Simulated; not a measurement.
For spinel ZnGa₂O₄, LDA (PAW) gives:

| Item | Value |
|---|---|
| equilibrium lattice constant a | 8.247 Å |
| cohesive energy | 5.54 eV/atom |

**Question.** What does HSE06 (PAW) give for the same quantities?

**Answer.** 
- lattice constant a: 8.336 Å (rises by 1.1 %)
- cohesive energy: 4.37 eV/atom (falls by 1.17 eV/atom)

For comparison: lattice constant a 8.336 Å (measured, temperature not stated, no zero-point or thermal correction; as tabulated in Errandonea et al. (2009), arXiv:1005.0264).

Changes are worked out from the printed values.

Unless a cell is named, each level is at its own relaxed cell (LDA 10.02, HSE06 10.34 Å³/atom).

The program's density-functional and Hartree–Fock values are scalar-relativistic unless marked +SOC, with PAW data made under PBE.
